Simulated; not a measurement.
# AlBH (quartet): one geometry, many settings at scale of all distances = 1.749

Aim: run AlBH (quartet) at one geometry under a spread of methods and options, and see what each costs and gives.

Program: an electronic-structure code, Gaussian basis. Level of theory: the settings change from run to run. These are calculated values, not measurements.

16 further runs of the same task are left out: 10 that didn't finish, 6 set aside as unsound or not needed. Runs told in other sessions of the task aren't counted.

## 1. The system

The geometry derives from a PBE0/def2-TZVP stationary point (not a proven minimum). All distances are scaled together.

3 atoms, charge 0, spin multiplicity 4.

Atoms are counted from 1 here; the program's logs count them from 0.

No contacts short enough for the rule that draws bonds.

## 2. HF (ROHF)/STO-3G

Contents of in.yaml:

```yaml
crystal:
  periodic: [false, false, false]
  atoms:
    - {symbol: B, position_ang: [0.000000, 0.000000, 0.440573]}
    - {symbol: Al, position_ang: [0.000000, 0.000000, -2.953886]}
    - {symbol: H, position_ang: [0.000000, 0.000000, 2.513313]}
basis:
  gaussian: {orbitals: STO-3G}
magnetization: {spin_polarized: false, initial_magnetization: 3}
hamiltonian: {xc: hf}
output: {orbitals: {seedname: orbitals}}
```

On the command line:

```console
$ dft run in.yaml --threads 1 --pin off --events-out ev --progress --plain --max-ram 2393MiB
```

Output:

```text
Functional definition: HF
  name "HF"
  cite "Fock, Z. Phys. 61, 126 (1930) doi:10.1007/BF01340294"
  parent pbe
  exchange = exact_x
  correlation = 0
163 factors; integrals over basis functions are off by at most 4.8e-5 eV
mean field evaluation 1: about -7166.0584 eV, gradient 1.1e1 eV
mean field evaluation 2: about -7166.0753 eV, gradient 1.1e1 eV
mean field evaluation 4: about -7155.9748 eV, gradient 1.4e1 eV
mean field evaluation 8: about -7166.4888 eV, gradient 8.1e0 eV
mean field evaluation 16: about -7169.5758 eV, gradient 6.7e-3 eV
mean field evaluation 32: about -7169.7877 eV, gradient 1.2e-5 eV
mean field evaluation 64: about -7169.7826 eV, gradient 3.4e-1 eV
mean field evaluation 96: about -7169.0430 eV, gradient 1.7e0 eV
mean field evaluation 128: about -7169.5479 eV, gradient 2.4e-1 eV
mean field evaluation 160: about -7169.5512 eV, gradient 5.6e-2 eV
mean field evaluation 192: about -7167.0244 eV, gradient 1.7e0 eV
mean field -7169.78768630 eV, -263.4848376149 hartree, gradient 8.4e-6 eV, S^2 3.750000; 7 other end points of the search recorded, 0 dependent functions left out
reference -7169.78768630 eV, -263.4848376149 hartree; 11, 8 occupied and 4, 7 virtual orbitals, 163 factors
Total energy: -7169.78768630 eV, -263.4848376149 hartree
```

Wall time 0.21 s (1 thread of Arm Neoverse V1, shared host).

## 3. CASCI(7,8)/STO-3G

Changes to in.yaml since step 2:

```diff
@@ -9,3 +9,3 @@
 magnetization: {spin_polarized: false, initial_magnetization: 3}
-hamiltonian: {xc: hf}
-output: {orbitals: {seedname: orbitals}}
+correlation: {active_space: {window: {electrons: 7, orbitals: 8}, fixed_orbitals: true}}
+output: {forces: true}
```

Launched as before.

Output, shortened:

```text
Functional definition: HF
  name "HF"
  cite "Fock, Z. Phys. 61, 126 (1930) doi:10.1007/BF01340294"
  parent pbe
[...]
163 factors; integrals over basis functions are off by at most 4.8e-5 eV
[...]
mean field -7169.78768630 eV, -263.4848376149 hartree, gradient 2.2e-6 eV, S^2 3.750000; 20 other end points of the search recorded, 0 dependent functions left out
reference -7169.78768630 eV, -263.4848376149 hartree; 11, 8 occupied and 4, 7 virtual orbitals, 163 factors
state -7171.05760450 eV, -263.5315062479 hartree
[...]
Total energy: -7171.05760450 eV, -263.5315062479 hartree
Atom 0 at     0.000000     0.000000     0.440573 Å, force     0.000000     0.000000    -0.821975 eV/Å
Atom 1 at     0.000000     0.000000    -2.953886 Å, force    -0.000000     0.000000     0.699891 eV/Å
Atom 2 at     0.000000     0.000000     2.513313 Å, force    -0.000000    -0.000000     0.122084 eV/Å
Dipole moment:    -0.000000    -0.000000    -0.289798 e Å
```

Wall time 0.54 s (1 thread of Arm Neoverse V1, shared host).

From the report: 392 determinants; active occupations 1.93, 1.93, 1.00, 1.00, 1.00, 0.07, 0.03, 0.03.

## 4. CCSD(T)/def2-mTZVP

Contents of in.yaml:

```yaml
crystal:
  periodic: [false, false, false]
  atoms:
    - {symbol: B, position_ang: [0.000000, 0.000000, 0.440573]}
    - {symbol: Al, position_ang: [0.000000, 0.000000, -2.953886]}
    - {symbol: H, position_ang: [0.000000, 0.000000, 2.513313]}
basis:
  gaussian: {orbitals: def2-mTZVP}
magnetization: {spin_polarized: true, initial_magnetization: 3}
hamiltonian: {xc: {name: PBE0}}
correlation: {method: ccsd_t, electrons: outside_noble_gas}
scf: {lower_state_search: off}
```

Launched as before.

Output, shortened:

```text
Functional definition: PBE0
  name "PBE0"
  cite "Adamo & Barone, J. Chem. Phys. 110, 6158 (1999) doi:10.1063/1.478522"
  cite "Perdew, Burke & Ernzerhof, Phys. Rev. Lett. 77, 3865 (1996) doi:10.1103/PhysRevLett.77.3865"
  parent pbe
[...]
402 factors; integrals over basis functions are off by at most 3.6e-4 eV
[...]
mean field -7276.05829826 eV, -267.3902105716 hartree, gradient 2.9e-6 eV, S^2 3.785649; 0 other end points of the search recorded, 0 dependent functions left out
6 core orbitals not correlated: weight in the atoms' cores, before any rotation towards them, 1.000 or more for the frozen orbitals, at most 0.000 for the correlated occupied ones
reference -7262.25842151 eV, -266.8830744551 hartree; 5, 2 occupied and 33, 36 virtual orbitals, 402 factors
second order -2.15371779 eV of doubles, -0.24404521 eV of singles
cycle   1  -2.82517135 eV  change   -4.2e-1 eV  update   8.9e-2
[...]
cycle  19  -3.26032719 eV  change    3.5e-6 eV  update   2.7e-6
perturbative correction -0.10090494 eV, -0.0037081882 hartree
Total energy: -7265.61965364 eV, -267.0065974574 hartree
Checks for a lower state left out: stability, starts, cluster_reference, orbital_swaps, neighbouring_geometries, increment
```

It took 1.6 s on 1 thread of Arm Neoverse V1, shared host.

From the report: ⟨S²⟩ of the determinant 3.786 (pure quartet: 3.75); correlation -3.3612 eV; T1 0.055; largest double amplitude 0.10. The orbitals are Kohn-Sham ones, so correlation energy and T1 don't compare with those on Hartree-Fock orbitals.

## 5. NEVPT4(SD)(7,6)/STO-3G

Contents of in.yaml:

```yaml
crystal:
  periodic: [false, false, false]
  atoms:
    - {symbol: B, position_ang: [0.000000, 0.000000, 0.440573]}
    - {symbol: Al, position_ang: [0.000000, 0.000000, -2.953886]}
    - {symbol: H, position_ang: [0.000000, 0.000000, 2.513313]}
basis:
  gaussian: {orbitals: STO-3G}
magnetization: {spin_polarized: false, initial_magnetization: 3}
correlation: {method: fic_nevpt4_sd, electrons: valence, active_space: {window: {electrons: 7, orbitals: 6}, states: [{multiplicity: 4, weights: [0.5, 0.5, 1, 1]}]}}
```

The command is unchanged.

Output, shortened:

```text
Functional definition: HF
  name "HF"
  cite "Fock, Z. Phys. 61, 126 (1930) doi:10.1007/BF01340294"
  parent pbe
[...]
222 factors; integrals over basis functions are off by at most 3.3e-8 eV
[...]
mean field -7169.78770416 eV, -263.4848382714 hartree, gradient 2.2e-6 eV, S^2 3.750000; 20 other end points of the search recorded, 0 dependent functions left out
reference -7169.78770416 eV, -263.4848382714 hartree; 11, 8 occupied and 4, 7 virtual orbitals, 222 factors
state -7170.35077888 eV, -263.5055308854 hartree
state -7170.35077888 eV, -263.5055308854 hartree
state -7168.70871712 eV, -263.4451862287 hartree
state -7167.99881360 eV, -263.4190977556 hartree
state -7170.35077888 eV, -263.5055308854 hartree; corrected -7171.33200329 eV, -263.5415902175 hartree
state -7170.35077888 eV, -263.5055308854 hartree; corrected -7171.33200329 eV, -263.5415902175 hartree
state -7168.70871712 eV, -263.4451862287 hartree; corrected -7169.67121683 eV, -263.4805574407 hartree
state -7167.99881360 eV, -263.4190977556 hartree; corrected -7168.73144804 eV, -263.4460215747 hartree
Total energy: -7169.91155605 eV, -263.4893897443 hartree
```

Wall time 1.4 s (1 thread of Arm Neoverse V1, shared host).


## 6. CCSD(T)/aug-cc-pVDZ

Contents of in.yaml:

```yaml
crystal:
  periodic: [false, false, false]
  atoms:
    - {symbol: B, position_ang: [0.000000, 0.000000, 0.440573]}
    - {symbol: Al, position_ang: [0.000000, 0.000000, -2.953886]}
    - {symbol: H, position_ang: [0.000000, 0.000000, 2.513313]}
basis:
  gaussian: {orbitals: aug-cc-pVDZ, fitting: {mean_field: def2-universal-jkfit}}
magnetization: {spin_polarized: false, initial_magnetization: 3}
hamiltonian: {xc: {name: r2SCAN}}
correlation: {method: ccsd_t, electrons: outside_noble_gas, diis_vectors: 12}
scf: {lower_state_search: off}
```

Launched as before.

Output, shortened:

```text
Functional definition: r2SCAN
  name "r2SCAN"
  cite "Furness, Kaplan, Ning, Perdew & Sun, J. Phys. Chem. Lett. 11, 8208 (2020) doi:10.1021/acs.jpclett.0c02405"
  cite "Furness, Kaplan, Ning, Perdew & Sun, J. Phys. Chem. Lett. 11, 9248 (2020) doi:10.1021/acs.jpclett.0c03077"
  parent r2scan
[...]
221 factors; integrals over basis functions are off by at most 5.7e-1 eV
[...]
mean field -7278.89312508 eV, -267.4943885358 hartree, gradient 2.0e-6 eV, S^2 3.750000; 0 other end points of the search recorded, 0 dependent functions left out
6 core orbitals not correlated: weight in the atoms' cores, before any rotation towards them, 1.000 or more for the frozen orbitals, at most 0.000 for the correlated occupied ones
reference -7261.09901146 eV, -266.8404669217 hartree; 5, 2 occupied and 48, 51 virtual orbitals, 221 factors
second order -3.44069911 eV of doubles, -0.41020489 eV of singles
cycle   1  -4.09709540 eV  change   -8.1e-1 eV  update   1.1e-1
[...]
cycle  17  -4.69835246 eV  change   -1.1e-6 eV  update   2.9e-6
perturbative correction -0.36515412 eV, -0.0134191664 hartree
WARN: these amplitudes may be one of several solutions (largest doubles amplitude 0.30, level shift 2.26 eV)
Total energy: -7266.16251805 eV, -267.0265473563 hartree
Checks for a lower state left out: stability, starts, cluster_reference, orbital_swaps, neighbouring_geometries, increment
```

Run time: 4.2 s. Hardware: 1 thread of Arm Neoverse V1, shared host.

From the report: correlation -5.0635 eV; T1 0.038; largest double amplitude 0.30. The orbitals are Kohn-Sham ones, so correlation energy and T1 don't compare with those on Hartree-Fock orbitals. The report flags that the cluster equations may have other roots.

## 7. CCSDT(Q)/B on UHF/cc-pVDZ

Contents of in.yaml:

```yaml
crystal:
  periodic: [false, false, false]
  atoms:
    - {symbol: B, position_ang: [0.000000, 0.000000, 0.440573]}
    - {symbol: Al, position_ang: [0.000000, 0.000000, -2.953886]}
    - {symbol: H, position_ang: [0.000000, 0.000000, 2.513313]}
basis:
  gaussian: {orbitals: cc-pVDZ}
magnetization: {spin_polarized: true, initial_magnetization: 3}
correlation: {method: ccsdt_q_b, electrons: outside_noble_gas}
```

The command is unchanged.

Output, shortened:

```text
Functional definition: HF
  name "HF"
  cite "Fock, Z. Phys. 61, 126 (1930) doi:10.1007/BF01340294"
  parent pbe
[...]
662 factors; integrals over basis functions are off by at most 1.6e-7 eV
[...]
mean field -7262.93091910 eV, -266.9077882857 hartree, gradient 5.3e-6 eV, S^2 3.874838; 33 other end points of the search recorded, 0 dependent functions left out
determinant -7262.93091910 eV, -266.9077882857 hartree, with singles and doubles -7265.97101136 eV, -267.0195096153 hartree
determinant -7262.80632912 eV, -266.9032096883 hartree, with singles and doubles -7265.81710019 eV, -267.0138534844 hartree
determinant -7262.78641359 eV, -266.9024778060 hartree, with singles and doubles -7265.89921855 eV, -267.0168712784 hartree
determinant -7261.87231803 eV, -266.8688854136 hartree, with singles and doubles -7265.06855443 eV, -266.9863449350 hartree
[...]
determinant -7262.80632912 eV, -266.9032096883 hartree, with singles and doubles -7265.82306691 eV, -267.0140727572 hartree
determinant -7262.78641359 eV, -266.9024778060 hartree, with singles and doubles -7265.89977613 eV, -267.0168917689 hartree
determinant -7261.82346376 eV, -266.8670900525 hartree, with singles and doubles -7265.69305709 eV, -267.0092949846 hartree
6 core orbitals not correlated: weight in the atoms' cores, before any rotation towards them, 1.000 or more for the frozen orbitals, at most 0.000 for the correlated occupied ones
reference -7262.93091910 eV, -266.9077882857 hartree; 5, 2 occupied and 26, 29 virtual orbitals, 662 factors
second order -1.90391798 eV of doubles, -0.00000000 eV of singles
cycle   1  -2.51595721 eV  change   -6.1e-1 eV  update   9.4e-2
[...]
cycle  46  -3.22139133 eV  change   -6.3e-8 eV  update   8.9e-8
perturbative correction -0.03005538 eV, -0.0011045149 hartree
Total energy: -7266.18236581 eV, -267.0272767483 hartree
```

Run time: 17 s. Hardware: 1 thread of Arm Neoverse V1, shared host.

From the report: ⟨S²⟩ of the determinant 3.875 (pure quartet: 3.75); correlation -3.2514 eV; T1 0.078; largest double amplitude 0.49.

## 8. All runs side by side

 † marks a result that the program doubts.

```
                                          level         correlated  functions  energy (eV)    time
                               HF (ROHF)/STO-3G                            15   -7169.7877  0.21 s
                              CASCI(7,8)/STO-3G                            15   -7171.0576  0.54 s
          CCSD(T)/def2-mTZVP (on PBE0 orbitals)  outside noble gas         44   -7265.6197   1.6 s
NEVPT4(SD)(7,6)/STO-3G (mean of several states)            valence         15   -7169.9116   1.4 s
     CCSD(T)/aug-cc-pVDZ (on r2SCAN orbitals) †  outside noble gas         59   -7266.1625   4.2 s
                      CCSDT(Q)/B on UHF/cc-pVDZ  outside noble gas         37   -7266.1824    17 s
```

## 9. What came out

| quantity | value |
| --- | --- |
| runs | 6 |
| quickest | HF (ROHF)/STO-3G, 0.21 s |
| slowest | CCSDT(Q)/B on UHF/cc-pVDZ, 17 s |

Total energies in different bases, with other cores or another treatment of relativity can't be set against each other. CCSDT(Q)/B on UHF/cc-pVDZ took 81 times as long as HF (ROHF)/STO-3G; the jobs differ in more than the method.
